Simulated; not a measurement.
We consider cubic ReO₃, described by PBE (PAW).

Run with plane-wave cutoff 520 eV, 14×14×14 k mesh, Fermi–Dirac smearing 0.05 eV, no spin polarisation, scalar-relativistic PAW data made under PBE.

Equation-of-state points:

```
V (Å³/atom)  E − E_lowest (meV/atom)  P (GPa)
-----------  -----------------------  -------
12.640                         40.99    17.25
12.909                         17.51    10.84
13.178                          4.21     5.11
13.447                          0.00    -0.01
13.716                          3.92    -4.58
13.985                         15.11    -8.67
14.254                         32.77   -12.31
```

### Question
Estimate the bulk modulus from the pressures at 13.178 and 13.716 Å³/atom, and compare it with a fit to all energies.

### Answer
B = −V dP/dV. Between V = 13.178 and 13.716 Å³/atom, dP/dV = (-4.58 − (5.11))/(13.716 − 13.178) = -18.0 GPa per Å³/atom; at the midpoint 13.447 Å³/atom this gives B ≈ 242 GPa. The third-order Birch–Murnaghan fit gives V0 = 13.447 Å³/atom, B0 = 242 GPa, B′ = 4.6, which lies within 1 % of that estimate.

Measured, for comparison: equilibrium volume per atom 13.18 Å³/atom (12 K, zero-point motion not removed; as tabulated in Božin et al. (2012), arXiv:1206.7116). Computed (rounded) less measured: equilibrium volume per atom +2.0 %.

Spin–orbit coupling is not included.

Static lattice: no zero-point or thermal effects.
